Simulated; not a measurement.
# SiF+ (triplet): the correlation ladder, 6-31G

Aim: climb from Hartree-Fock through coupled cluster and multireference methods for SiF+ (triplet) at one geometry and basis, and see what each rung misses.

The runs use an electronic-structure code, Gaussian basis; 6-31G, core rule «outside noble gas», up to 6 orbitals frozen.

The runs, in order: UHF; CCSD(T) on ROHF; CCSD(T) on UHF; BCCD(T) on ROHF; CISD; CCSDT(Q) on ROHF; CCSDT(Q) on UHF; CISDTQ; CCSDTQ on ROHF; CCSDTQ on UHF; CASSCF and MRCISD+Q, 10 electrons in 8 orbitals; CASSCF and NEVPT2, 10 electrons in 8 orbitals; Full CI.

13 further runs of the same task are left out: 4 for a known fault of the program, 4 that didn't finish, 5 set aside as unsound or not needed.

## 1. The system

The geometry is a PBE0/def2-TZVP stationary point (not a proven minimum).

2 atoms, charge 1, spin multiplicity 3.

Atoms are counted from 1 here; the program's logs count them from 0.

Bond lengths: Si1–F2 1.555 Å.

In the tables R marks a restricted open-shell determinant and U an unrestricted one; 'valence' is the active space of 10 electrons in 8 orbitals; energies count from the table's Hartree-Fock row.

## 2. UHF

Input file in.yaml:

```yaml
crystal:
  periodic: [false, false, false]
  atoms:
    - {symbol: Si, position_ang: [0.000000, 0.000000, 0.000000]}
    - {symbol: F, position_ang: [0.000000, 0.000000, 1.554800]}
basis:
  gaussian: {orbitals: 6-31G}
total_charge: 1
magnetization: {spin_polarized: true, initial_magnetization: 2}
hamiltonian: {xc: hf}
output: {orbitals: {seedname: orbitals}}
```

Run with:

```sh
$ dft run in.yaml --threads 1 --pin off --events-out ev --progress --plain --max-ram 2393MiB
```

The program printed:

```text
Functional definition: HF
  name "HF"
  cite "Fock, Z. Phys. 61, 126 (1930) doi:10.1007/BF01340294"
  parent pbe
  exchange = exact_x
  correlation = 0
215 factors; integrals over basis functions are off by at most 1.7e-4 eV
mean field evaluation 1: about -10547.5486 eV, gradient 4.4e1 eV
mean field evaluation 2: about -10547.7049 eV, gradient 4.4e1 eV
mean field evaluation 4: about -10554.5744 eV, gradient 2.4e0 eV
mean field evaluation 8: about -10554.7142 eV, gradient 3.5e-1 eV
mean field evaluation 16: about -10554.7169 eV, gradient 4.3e-5 eV
mean field evaluation 32: about -10550.7426 eV, gradient 1.3e1 eV
mean field evaluation 64: about -10554.4989 eV, gradient 2.5e0 eV
mean field -10554.71694769 eV, -387.8786935836 hartree, gradient 4.3e-5 eV, S^2 2.003977; 1 other end points of the search recorded, 0 dependent functions left out
reference -10554.71694769 eV, -387.8786935836 hartree; 12, 10 occupied and 10, 12 virtual orbitals, 215 factors
Total energy: -10554.71694769 eV, -387.8786935836 hartree
```

Run time: 1.1 s. Hardware: 1 thread of Intel Xeon at 2.50GHz, shared host.

From the report: ⟨S²⟩ of the determinant 2.004 (pure triplet: 2.00).

## 3. CCSD(T) on ROHF

Input file in.yaml:

```yaml
crystal:
  periodic: [false, false, false]
  atoms:
    - {symbol: Si, position_ang: [0.000000, 0.000000, 0.000000]}
    - {symbol: F, position_ang: [0.000000, 0.000000, 1.554800]}
basis:
  gaussian: {orbitals: 6-31G}
total_charge: 1
magnetization: {spin_polarized: false, initial_magnetization: 2}
correlation: {method: ccsd_t, electrons: outside_noble_gas}
output: {forces: true}
```

Same command.

The program printed, cut to the lines that bear on the results:

```text
Functional definition: HF
  name "HF"
  cite "Fock, Z. Phys. 61, 126 (1930) doi:10.1007/BF01340294"
  parent pbe
[...]
215 factors; integrals over basis functions are off by at most 1.7e-4 eV
[...]
mean field -10554.68376793 eV, -387.8774742498 hartree, gradient 1.8e-6 eV, S^2 2.000000; 8 other end points of the search recorded, 0 dependent functions left out
[...]
determinant -10554.68376793 eV, -387.8774742498 hartree, with singles and doubles -10558.68945261 eV, -388.0246804468 hartree
determinant -10551.57429943 eV, -387.7632033900 hartree, with singles and doubles -10554.77587662 eV, -387.8808591818 hartree
determinant -10551.36283912 eV, -387.7554323670 hartree, with singles and doubles -10554.57554867 eV, -387.8734972653 hartree
6 core orbitals not correlated: weight in the atoms' cores, before any rotation towards them, 1.000 or more for the frozen orbitals, at most 0.000 for the correlated occupied ones
reference -10554.68376793 eV, -387.8774742498 hartree; 6, 4 occupied and 10, 12 virtual orbitals, 215 factors
second order -3.96063706 eV of doubles, -0.01722587 eV of singles
cycle   1  -4.00628511 eV  change   -6.0e-4 eV  update   6.5e-4
[...]
cycle   8  -4.00667028 eV  change    3.6e-6 eV  update   1.7e-6
perturbative correction -0.08920304 eV, -0.0032781512 hartree
[...]
Total energy: -10558.77964125 eV, -388.0279948179 hartree
Atom 0 at     0.000000     0.000000     0.000000 Å, force     0.000000    -0.000000    -5.556933 eV/Å
Atom 1 at     0.000000     0.000000     1.554800 Å, force    -0.000000    -0.000000     5.556933 eV/Å
Dipole moment:     0.000000     0.000000    -0.979598 e Å
```

It took 6.5 s on 1 thread of Intel Xeon at 2.50GHz, shared host.

From the report: correlation -4.0959 eV; T1 0.028; largest double amplitude 0.04.

## 4. CCSD(T) on UHF

in.yaml: that of step 3 with these lines changed.

```diff
@@ -8,3 +8,3 @@
 total_charge: 1
-magnetization: {spin_polarized: false, initial_magnetization: 2}
+magnetization: {spin_polarized: true, initial_magnetization: 2}
 correlation: {method: ccsd_t, electrons: outside_noble_gas}
```

Launched as before.

The program printed, cut to the lines that bear on the results:

```text
Functional definition: HF
  name "HF"
  cite "Fock, Z. Phys. 61, 126 (1930) doi:10.1007/BF01340294"
  parent pbe
[...]
215 factors; integrals over basis functions are off by at most 1.7e-4 eV
[...]
mean field -10554.71694769 eV, -387.8786935836 hartree, gradient 3.5e-6 eV, S^2 2.003977; 8 other end points of the search recorded, 0 dependent functions left out
determinant -10554.71694769 eV, -387.8786935836 hartree, with singles and doubles -10558.69030235 eV, -388.0247116739 hartree
determinant -10551.62323911 eV, -387.7650018901 hartree, with singles and doubles -10554.77631293 eV, -387.8808752159 hartree
determinant -10551.41604600 eV, -387.7573876839 hartree, with singles and doubles -10554.57608578 eV, -387.8735170040 hartree
6 core orbitals not correlated: weight in the atoms' cores, before any rotation towards them, 1.000 or more for the frozen orbitals, at most 0.000 for the correlated occupied ones
reference -10554.71694769 eV, -387.8786935836 hartree; 6, 4 occupied and 10, 12 virtual orbitals, 215 factors
second order -3.95396594 eV of doubles, -0.00000000 eV of singles
cycle   1  -3.97390045 eV  change   -5.5e-4 eV  update   6.1e-4
[...]
cycle   8  -3.97429985 eV  change    3.1e-6 eV  update   1.5e-6
perturbative correction -0.08884859 eV, -0.0032651256 hartree
[...]
Total energy: -10558.78009613 eV, -388.0280115347 hartree
Atom 0 at     0.000000     0.000000     0.000000 Å, force    -0.000000    -0.000000    -5.553123 eV/Å
Atom 1 at     0.000000     0.000000     1.554800 Å, force     0.000000    -0.000000     5.553123 eV/Å
Dipole moment:    -0.000000     0.000000    -0.980026 e Å
```

Wall time 11 s (1 thread of Intel Xeon at 2.50GHz, shared host).

From the report: ⟨S²⟩ of the determinant 2.004 (pure triplet: 2.00); correlation -4.0631 eV; T1 0.024; largest double amplitude 0.04.

## 5. BCCD(T) on ROHF

Input file in.yaml:

```yaml
crystal:
  periodic: [false, false, false]
  atoms:
    - {symbol: Si, position_ang: [0.000000, 0.000000, 0.000000]}
    - {symbol: F, position_ang: [0.000000, 0.000000, 1.554800]}
basis:
  gaussian: {orbitals: 6-31G}
total_charge: 1
magnetization: {spin_polarized: false, initial_magnetization: 2}
correlation: {method: bccd_t, electrons: outside_noble_gas}
```

The command is unchanged.

The program printed, cut to the lines that bear on the results:

```text
Functional definition: HF
  name "HF"
  cite "Fock, Z. Phys. 61, 126 (1930) doi:10.1007/BF01340294"
  parent pbe
[...]
215 factors; integrals over basis functions are off by at most 1.7e-4 eV
[...]
mean field -10554.68376793 eV, -387.8774742498 hartree, gradient 1.8e-6 eV, S^2 2.000000; 8 other end points of the search recorded, 0 dependent functions left out
[...]
determinant -10554.68376793 eV, -387.8774742498 hartree, with singles and doubles -10558.68945261 eV, -388.0246804468 hartree
determinant -10551.57429943 eV, -387.7632033900 hartree, with singles and doubles -10554.77587662 eV, -387.8808591818 hartree
determinant -10551.36283912 eV, -387.7554323670 hartree, with singles and doubles -10554.57554867 eV, -387.8734972653 hartree
6 core orbitals not correlated: weight in the atoms' cores, before any rotation towards them, 1.000 or more for the frozen orbitals, at most 0.000 for the correlated occupied ones
reference -10554.68376793 eV, -387.8774742498 hartree; 6, 4 occupied and 10, 12 virtual orbitals, 215 factors
second order -3.96063706 eV of doubles, -0.01722587 eV of singles
cycle   1  -3.96930964 eV  change    3.6e-2 eV  update   1.9e-2
[...]
cycle   9  -3.96914171 eV  change   -1.5e-6 eV  update   4.8e-6
perturbative correction -0.13049104 eV, -0.0047954574 hartree
Total energy: -10558.78340068 eV, -388.0281329747 hartree
```

Wall time 9.6 s (1 thread of Intel Xeon at 2.50GHz, shared host).

From the report: correlation -4.0996 eV; largest double amplitude 0.04.

## 6. CISD

in.yaml: that of step 5 with these lines changed.

```diff
@@ -9,2 +9,2 @@
 magnetization: {spin_polarized: false, initial_magnetization: 2}
-correlation: {method: bccd_t, electrons: outside_noble_gas}
+correlation: {active_space: {ras: {orbitals: [4, 2, 10], electrons: 10, max_holes: 2, max_particles: 2}, fixed_orbitals: true}}
```

The command is unchanged.

The program printed:

```text
Functional definition: HF
  name "HF"
  cite "Fock, Z. Phys. 61, 126 (1930) doi:10.1007/BF01340294"
  parent pbe
  exchange = exact_x
  correlation = 0
215 factors; integrals over basis functions are off by at most 1.7e-4 eV
mean field evaluation 1: about -10547.2111 eV, gradient 6.2e1 eV
mean field evaluation 2: about -10547.3535 eV, gradient 6.1e1 eV
mean field evaluation 4: about -10554.3265 eV, gradient 8.6e0 eV
mean field evaluation 8: about -10554.6830 eV, gradient 3.7e-1 eV
mean field evaluation 16: about -10554.6838 eV, gradient 1.2e-6 eV
mean field evaluation 32: about -10551.4838 eV, gradient 3.5e0 eV
mean field evaluation 64: about -10551.3985 eV, gradient 2.8e-1 eV
mean field evaluation 96: about -10547.3532 eV, gradient 6.1e1 eV
mean field -10554.68376793 eV, -387.8774742498 hartree, gradient 1.8e-6 eV, S^2 2.000000; 8 other end points of the search recorded, 0 dependent functions left out
reference -10554.68376793 eV, -387.8774742498 hartree; 12, 10 occupied and 10, 12 virtual orbitals, 215 factors
state -10558.54267770 eV, -388.0192865684 hartree
Total energy: -10558.54267770 eV, -388.0192865684 hartree
```

Run time: 3.4 s. Hardware: 1 thread of Intel Xeon at 2.50GHz, shared host.

From the report: 3,922 determinants.

## 7. CCSDT(Q) on ROHF

in.yaml: that of step 6 with these lines changed.

```diff
@@ -9,2 +9,2 @@
 magnetization: {spin_polarized: false, initial_magnetization: 2}
-correlation: {active_space: {ras: {orbitals: [4, 2, 10], electrons: 10, max_holes: 2, max_particles: 2}, fixed_orbitals: true}}
+correlation: {method: ccsdt_q, electrons: outside_noble_gas}
```

Launched as before.

The program printed, cut to the lines that bear on the results:

```text
Functional definition: HF
  name "HF"
  cite "Fock, Z. Phys. 61, 126 (1930) doi:10.1007/BF01340294"
  parent pbe
[...]
395 factors; integrals over basis functions are off by at most 4.6e-8 eV
[...]
mean field -10554.68401402 eV, -387.8774832936 hartree, gradient 1.8e-6 eV, S^2 2.000000; 8 other end points of the search recorded, 0 dependent functions left out
[...]
determinant -10554.68401402 eV, -387.8774832936 hartree, with singles and doubles -10558.68973860 eV, -388.0246909567 hartree
determinant -10551.57454324 eV, -387.7632123500 hartree, with singles and doubles -10554.77616916 eV, -387.8808699325 hartree
determinant -10551.36308708 eV, -387.7554414793 hartree, with singles and doubles -10554.57584408 eV, -387.8735081214 hartree
6 core orbitals not correlated: weight in the atoms' cores, before any rotation towards them, 1.000 or more for the frozen orbitals, at most 0.000 for the correlated occupied ones
reference -10554.68401402 eV, -387.8774832936 hartree; 6, 4 occupied and 10, 12 virtual orbitals, 395 factors
second order -3.96069230 eV of doubles, -0.01722559 eV of singles
cycle   1  -3.77592458 eV  change    2.0e-1 eV  update   9.3e-2
[...]
cycle  18  -4.10884543 eV  change    2.2e-7 eV  update   7.2e-7
perturbative correction -0.00808331 eV, -0.0002970563 hartree
Total energy: -10558.80094276 eV, -388.0287776343 hartree
```

Wall time 24 s (1 thread of Intel Xeon at 2.50GHz, shared host).

From the report: correlation -4.1169 eV; T1 0.027; largest double amplitude 0.05.

## 8. CCSDT(Q) on UHF

in.yaml: that of step 7 with these lines changed.

```diff
@@ -8,3 +8,3 @@
 total_charge: 1
-magnetization: {spin_polarized: false, initial_magnetization: 2}
+magnetization: {spin_polarized: true, initial_magnetization: 2}
 correlation: {method: ccsdt_q, electrons: outside_noble_gas}
```

Same command.

The program printed, cut to the lines that bear on the results:

```text
Functional definition: HF
  name "HF"
  cite "Fock, Z. Phys. 61, 126 (1930) doi:10.1007/BF01340294"
  parent pbe
[...]
395 factors; integrals over basis functions are off by at most 4.6e-8 eV
[...]
mean field -10554.71719309 eV, -387.8787026018 hartree, gradient 3.7e-6 eV, S^2 2.003977; 8 other end points of the search recorded, 0 dependent functions left out
determinant -10554.71719309 eV, -387.8787026018 hartree, with singles and doubles -10558.69058849 eV, -388.0247221895 hartree
determinant -10551.62348414 eV, -387.7650108948 hartree, with singles and doubles -10554.77660466 eV, -387.8808859368 hartree
determinant -10551.41629461 eV, -387.7573968202 hartree, with singles and doubles -10554.57638034 eV, -387.8735278288 hartree
6 core orbitals not correlated: weight in the atoms' cores, before any rotation towards them, 1.000 or more for the frozen orbitals, at most 0.000 for the correlated occupied ones
reference -10554.71719309 eV, -387.8787026018 hartree; 6, 4 occupied and 10, 12 virtual orbitals, 395 factors
second order -3.95402110 eV of doubles, -0.00000000 eV of singles
cycle   1  -3.75338165 eV  change    2.0e-1 eV  update   9.1e-2
[...]
cycle  18  -4.07614648 eV  change    4.0e-8 eV  update   6.5e-7
perturbative correction -0.01315513 eV, -0.0004834420 hartree
Total energy: -10558.80649470 eV, -388.0289816641 hartree
```

Wall time 19 s (1 thread of Intel Xeon at 2.50GHz, shared host).

From the report: ⟨S²⟩ of the determinant 2.004 (pure triplet: 2.00); correlation -4.0893 eV; T1 0.023; largest double amplitude 0.05.

(Part 1 of 2 ends here.)
